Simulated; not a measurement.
AlNi (CsCl type, Pm-3m), PBE (plane waves, PAW), all energies at zero smearing, with the estimated change up to a 700 eV cutoff added, with one set of potentials and settings (totals compare only within such a set). Cell of 2 atoms (1 Al, 1 Ni): -6378.532 eV.

```tsv
element	reference phase	E (eV/atom)
Al	Fm-3m, 1 atoms in the cell	-537.5049
Ni	Fm-3m, 1 atoms in the cell, spin-polarised	-5839.7239
```

Formation energy per atom, worked out: (-6378.532 − 1×(-537.5049) − 1×(-5839.7239))/2 = -0.651 eV/atom (-63 kJ per mol of atoms), at 0 K, without zero-point energy or fitted corrections.

Measured, for comparison: ΔH_f (eV/atom) -0.64 [room temperature; 298 K; as given in Amanda Wang, Ryan Kingsbury, Matthew McDermott et al., Scientific Reports (2021), doi:10.1038/s41598-021-94550-5] against -0.65. The calculation is for a static lattice.

Symmetry was held in the PBE relaxation. The workflow began spin-polarised and lost its moments. The references are the lowest solids computed at this level, not always the standard phases.

Potentials: the later of the program's two PAW sets.
